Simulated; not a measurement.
According to plane-wave PAW r²SCAN, CdS in the zinc blende structure (F-43m) relaxes to a = 5.878 Å. S has 4 nearest neighbours from 2.55 Å (tetrahedral); Cd has 4 nearest neighbours from 2.55 Å (tetrahedral). Against the elements it lies at -0.81 eV/atom, with no fitted shifts.

The Kohn–Sham gap is 1.54 eV (direct). The valence maximum lies at Γ and the conduction minimum at Γ. The screened hybrid HSE06 puts the gap at 2.11 eV. Gap from r²SCAN with spin–orbit coupling: 1.53 eV. The electron mass is 0.15 mₑ (isotropic).

The bulk modulus is 60.5 GPa. The relaxed-ion elastic constants in GPa are C11 = 72.8, C12 = 54.4, C44 = 25.8. The elastic constants imply a Debye temperature near 217 K. Perturbation theory gives ε∞ = 5.50. Letting the ions move raises it to ε0 = 9.09. Born charges are S -2.19, Cd +2.19 e. The phonon dispersion is stable (no imaginary branch). Without the LO–TO term the highest mode at Γ lies at 228 cm^-1. Bader charges are S -0.94, Cd +0.94 e.

Measured, for comparison: gap (eV) 2.48 [0 K or low temperature; 4 K; as given in arXiv:1206.3780] against 1.54 (1.53 with spin–orbit coupling); HSE06 2.11; a (Å) 5.832 [room temperature; as given in arXiv:1206.3780] against 5.878. The calculation is for a static lattice.

The cell was relaxed with r²SCAN under the symmetry of its start. The references are the lowest solids computed at this level, not always the standard phases. Spin–orbit coupling is left out wherever it is not named.

Potentials: the later of the program's two PAW sets.
